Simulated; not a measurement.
**HCl+ (doublet): correlated methods under varied settings**

Aim: run HCl+ (doublet) at one geometry under a spread of methods and options, and see what each costs and gives.

Program: an electronic-structure code, Gaussian basis. Level of theory: the settings change from run to run. These are calculated values, not measurements.

6 further runs of the same task are left out: 2 that didn't finish, 4 set aside as unsound or not needed. Runs told in other sessions of the task aren't counted.

### 1 What is computed

The geometry is a PBE0/def2-TZVP stationary point (not a proven minimum).

2 atoms, charge 1, spin multiplicity 2.

Atoms are counted from 1 here; the program's logs count them from 0.

Bond lengths: Cl1–H2 1.321 Å.

Geometry (Å):

```xyz
2
ClH
Cl    0.0000    0.0000    0.0000
H     0.0000    0.0000    1.3212
```

### 2 FCI/STO-3G

Contents of in.yaml:

```yaml
crystal:
  periodic: [false, false, false]
  atoms:
    - {symbol: Cl, position_ang: [0.000000, 0.000000, 0.000000]}
    - {symbol: H, position_ang: [0.000000, 0.000000, 1.321200]}
basis:
  gaussian: {orbitals: STO-3G}
total_charge: 1
magnetization: {spin_polarized: false, initial_magnetization: 1}
correlation: {method: fci, electrons: outside_noble_gas}
```

Command:

```sh
$ dft run in.yaml --threads 1 --pin off --events-out ev --progress --plain --max-ram 2393MiB
```

Standard output:

```text
Functional definition: HF
  name "HF"
  cite "Fock, Z. Phys. 61, 126 (1930) doi:10.1007/BF01340294"
  parent pbe
  exchange = exact_x
  correlation = 0
144 factors; integrals over basis functions are off by at most 2.5e-8 eV
mean field evaluation 1: about -12373.6167 eV, gradient 7.1e0 eV
mean field evaluation 2: about -12373.6166 eV, gradient 7.1e0 eV
mean field evaluation 4: about -12373.8860 eV, gradient 3.7e-2 eV
mean field evaluation 8: about -12373.8859 eV, gradient 4.9e-6 eV
mean field -12373.88588094 eV, -454.7319188035 hartree, gradient 4.9e-6 eV, S^2 0.750000; 2 other end points of the search recorded, 0 dependent functions left out
mean field evaluation 16: about -12373.6208 eV, gradient 5.2e0 eV
5 core orbitals not correlated: weight in the atoms' cores, before any rotation towards them, 1.000 or more for the frozen orbitals, at most 0.000 for the correlated occupied ones
reference -12373.88588094 eV, -454.7319188035 hartree; 4, 3 occupied and 1, 2 virtual orbitals, 144 factors
state -12374.36156812 eV, -454.7493999850 hartree
Total energy: -12374.36156812 eV, -454.7493999850 hartree
```

Run time: 0.06 s. Hardware: 1 thread of Intel Xeon at 2.60GHz, shared host.

From the report: 13 determinants, symmetry B2.

### 3 CCSD on UHF/cc-pVDZ

Contents of in.yaml:

```yaml
crystal:
  periodic: [false, false, false]
  atoms:
    - {symbol: Cl, position_ang: [0.000000, 0.000000, 0.000000]}
    - {symbol: H, position_ang: [0.000000, 0.000000, 1.321200]}
basis:
  gaussian: {orbitals: cc-pVDZ}
total_charge: 1
magnetization: {spin_polarized: true, initial_magnetization: 1}
correlation: {method: ccsd, electrons: all}
```

Same command.

Standard output, shortened:

```text
Functional definition: HF
  name "HF"
  cite "Fock, Z. Phys. 61, 126 (1930) doi:10.1007/BF01340294"
  parent pbe
[...]
240 factors; integrals over basis functions are off by at most 7.5e-4 eV
[...]
mean field -12508.12214412 eV, -459.6650104868 hartree, gradient 8.0e-6 eV, S^2 0.757878; 2 other end points of the search recorded, 0 dependent functions left out
reference -12508.12214412 eV, -459.6650104868 hartree; 9, 8 occupied and 14, 15 virtual orbitals, 240 factors
second order -3.35475652 eV of doubles, -0.00000000 eV of singles
cycle   1  -3.76736448 eV  change   -4.1e-1 eV  update   3.8e-2
[...]
cycle   8  -3.89861453 eV  change    6.3e-6 eV  update   1.1e-5
Total energy: -12512.02075865 eV, -459.8082819282 hartree
```

Run time: 0.33 s. Hardware: 1 thread of Intel Xeon at 2.60GHz, shared host.

From the report: ⟨S²⟩ of the determinant 0.758 (pure doublet: 0.75); correlation -3.8986 eV; T1 0.005; largest double amplitude 0.06.

### 4 BCCD on ROHF/x2c-TZVPPall

Contents of in.yaml:

```yaml
crystal:
  periodic: [false, false, false]
  atoms:
    - {symbol: Cl, position_ang: [0.000000, 0.000000, 0.000000]}
    - {symbol: H, position_ang: [0.000000, 0.000000, 1.321200]}
basis:
  gaussian: {orbitals: x2c-TZVPPall}
total_charge: 1
magnetization: {spin_polarized: false, initial_magnetization: 1}
correlation: {method: bccd, electrons: outside_noble_gas, diis_vectors: 2}
output: {forces: true}
```

Same command.

Standard output, shortened:

```text
Functional definition: HF
  name "HF"
  cite "Fock, Z. Phys. 61, 126 (1930) doi:10.1007/BF01340294"
  parent pbe
[...]
326 factors; integrals over basis functions are off by at most 1.2e-3 eV
[...]
mean field -12546.66183433 eV, -461.0813179789 hartree, gradient 1.9e-6 eV, S^2 0.750000; 2 other end points of the search recorded, 0 dependent functions left out
5 core orbitals not correlated: weight in the atoms' cores, before any rotation towards them, 1.000 or more for the frozen orbitals, at most 0.000 for the correlated occupied ones
reference -12546.66183433 eV, -461.0813179789 hartree; 4, 3 occupied and 47, 48 virtual orbitals, 326 factors
second order -4.47879471 eV of doubles, -0.10308461 eV of singles
cycle   1  -5.10032837 eV  change   -5.2e-1 eV  update   4.1e-2
[...]
cycle  12  -5.25187197 eV  change   -1.0e-9 eV  update   1.3e-6
[...]
Total energy: -12551.91370630 eV, -461.2743207140 hartree
Relativity: scalar
Atom 0 at     0.000000     0.000000     0.000000 Å, force    -0.000000     0.000000     0.262203 eV/Å
Atom 1 at     0.000000     0.000000     1.321200 Å, force     0.000000    -0.000000    -0.262203 eV/Å
Dipole moment:     0.000000     0.000000     0.323125 e Å
```

Wall time 2.7 s (1 thread of Intel Xeon at 2.60GHz, shared host).

From the report: correlation -5.2519 eV; largest double amplitude 0.05.

### 5 BCCD(T) on UHF/cc-pVDZ

Contents of in.yaml:

```yaml
crystal:
  periodic: [false, false, false]
  atoms:
    - {symbol: Cl, position_ang: [0.000000, 0.000000, 0.000000]}
    - {symbol: H, position_ang: [0.000000, 0.000000, 1.321200]}
basis:
  gaussian: {orbitals: cc-pVDZ}
total_charge: 1
magnetization: {spin_polarized: true, initial_magnetization: 1}
correlation: {method: bccd_t, electrons: outside_noble_gas}
```

Launched as before.

Standard output, shortened:

```text
Functional definition: HF
  name "HF"
  cite "Fock, Z. Phys. 61, 126 (1930) doi:10.1007/BF01340294"
  parent pbe
[...]
240 factors; integrals over basis functions are off by at most 7.5e-4 eV
[...]
mean field -12508.12214412 eV, -459.6650104868 hartree, gradient 8.0e-6 eV, S^2 0.757878; 2 other end points of the search recorded, 0 dependent functions left out
5 core orbitals not correlated: weight in the atoms' cores, before any rotation towards them, 1.000 or more for the frozen orbitals, at most 0.000 for the correlated occupied ones
reference -12508.12214412 eV, -459.6650104868 hartree; 4, 3 occupied and 14, 15 virtual orbitals, 240 factors
second order -3.18839326 eV of doubles, -0.00000000 eV of singles
cycle   1  -3.62342963 eV  change   -4.4e-1 eV  update   3.8e-2
[...]
cycle   9  -3.74974497 eV  change   -2.7e-8 eV  update   4.0e-6
perturbative correction -0.05738644 eV, -0.0021089129 hartree
Total energy: -12511.92927553 eV, -459.8049199855 hartree
```

It took 0.45 s on 1 thread of Intel Xeon at 2.60GHz, shared host.

From the report: ⟨S²⟩ of the determinant 0.758 (pure doublet: 0.75); correlation -3.8071 eV; largest double amplitude 0.06.

### 6 NEVPT4(SD)(1,2)/6-31++G**

Contents of in.yaml:

```yaml
crystal:
  periodic: [false, false, false]
  atoms:
    - {symbol: Cl, position_ang: [0.000000, 0.000000, 0.000000]}
    - {symbol: H, position_ang: [0.000000, 0.000000, 1.321200]}
basis:
  gaussian: {orbitals: "6-31++G**"}
total_charge: 1
magnetization: {spin_polarized: false, initial_magnetization: 1}
correlation: {method: fic_nevpt4_sd, electrons: valence, active_space: {window: {electrons: 1, orbitals: 2}, states: [{multiplicity: 2, weights: [0.5, 1]}]}}
scf: {lower_state_search: off}
```

Launched as before.

Standard output, shortened:

```text
Functional definition: HF
  name "HF"
  cite "Fock, Z. Phys. 61, 126 (1930) doi:10.1007/BF01340294"
  parent pbe
[...]
431 factors; integrals over basis functions are off by at most 1.2e-7 eV
[...]
mean field -12507.35317776 eV, -459.6367514943 hartree, gradient 1.1e-6 eV, S^2 0.750000; 0 other end points of the search recorded, 0 dependent functions left out
reference -12507.35317776 eV, -459.6367514943 hartree; 9, 8 occupied and 20, 21 virtual orbitals, 431 factors
state -12507.00152003 eV, -459.6238283109 hartree
state -12496.30000335 eV, -459.2305548267 hartree
state -12507.00152003 eV, -459.6238283109 hartree; corrected -12511.18858801 eV, -459.7777002210 hartree
state -12496.30000335 eV, -459.2305548267 hartree; corrected -12500.43297117 eV, -459.3824385926 hartree
Total energy: -12504.01817678 eV, -459.5141924688 hartree
Checks for a lower state left out: stability, starts, cluster_reference, orbital_swaps, neighbouring_geometries, increment
```

Run time: 0.42 s. Hardware: 1 thread of Intel Xeon at 2.60GHz, shared host.

From the report: 1 determinant; active occupations (of the averaged states) 0.67, 0.33.

### 7 CCSDT on ROHF/cc-pVDZ

Contents of in.yaml:

```yaml
crystal:
  periodic: [false, false, false]
  atoms:
    - {symbol: Cl, position_ang: [0.000000, 0.000000, 0.000000]}
    - {symbol: H, position_ang: [0.000000, 0.000000, 1.321200]}
basis:
  gaussian: {orbitals: cc-pVDZ}
total_charge: 1
magnetization: {spin_polarized: false, initial_magnetization: 1}
correlation: {method: ccsdt, electrons: valence}
accuracy: high
output: {forces: true}
```

Same command.

Standard output, shortened:

```text
Functional definition: HF
  name "HF"
  cite "Fock, Z. Phys. 61, 126 (1930) doi:10.1007/BF01340294"
  parent pbe
[...]
428 factors; integrals over basis functions are off by at most 4.1e-9 eV
[...]
mean field -12507.99480479 eV, -459.6603308526 hartree, gradient 1.0e-8 eV, S^2 0.750000; 2 other end points of the search recorded, 0 dependent functions left out
[...]
5 core orbitals not correlated: weight in the atoms' cores, before any rotation towards them, 1.000 or more for the frozen orbitals, at most 0.000 for the correlated occupied ones
reference -12507.99480479 eV, -459.6603308526 hartree; 4, 3 occupied and 14, 15 virtual orbitals, 428 factors
second order -3.24580884 eV of doubles, -0.08415296 eV of singles
cycle   1  -3.75598626 eV  change   -4.2e-1 eV  update   4.0e-2
[...]
cycle  19  -3.94369486 eV  change   2.4e-10 eV  update  4.4e-10
[...]
Total energy: -12511.93849965 eV, -459.8052589656 hartree
Atom 0 at     0.000000     0.000000     0.000000 Å, force     0.000000    -0.000000    -0.195564 eV/Å
Atom 1 at     0.000000     0.000000     1.321200 Å, force    -0.000000     0.000000     0.195564 eV/Å
Dipole moment:     0.000000     0.000000     0.350981 e Å
```

It took 2.6 s on 1 thread of Intel Xeon at 2.60GHz, shared host.

From the report: correlation -3.9437 eV; T1 0.014; largest double amplitude 0.06.

### 8 The runs in one table

Where basis and cores are those of an earlier FCI/cc-pVDZ run (-12511.9430 eV), and the records show the same count of frozen orbitals and kind of state, the miss against it is given; a blank cell means that this couldn't be shown.

| level | correlated | functions | energy (eV) | from FCI (meV) | time |
| --- | --- | --- | --- | --- | --- |
| FCI/STO-3G | outside noble gas | 10 | -12374.3616 |  | 0.06 s |
| CCSD on UHF/cc-pVDZ | all | 23 | -12512.0208 |  | 0.33 s |
| BCCD on ROHF/x2c-TZVPPall | outside noble gas | 56 | -12551.9137 |  | 2.7 s |
| BCCD(T) on UHF/cc-pVDZ | outside noble gas | 23 | -12511.9293 | 13.7 | 0.45 s |
| NEVPT4(SD)(1,2)/6-31++G** (mean of several states) | valence | 29 | -12504.0182 |  | 0.42 s |
| CCSDT on ROHF/cc-pVDZ | valence | 23 | -12511.9385 | 4.5 | 2.6 s |

### 9 Outcome

```
quantity                             value
    runs                                 6
quickest                FCI/STO-3G, 0.06 s
 slowest  BCCD on ROHF/x2c-TZVPPall, 2.7 s
```

In words: Total energies in different bases, with other cores or another treatment of relativity can't be set against each other. BCCD on ROHF/x2c-TZVPPall took 45 times as long as FCI/STO-3G; the jobs differ in more than the method. Among the correlated runs with a miss given, it spans +5 to +14 meV.
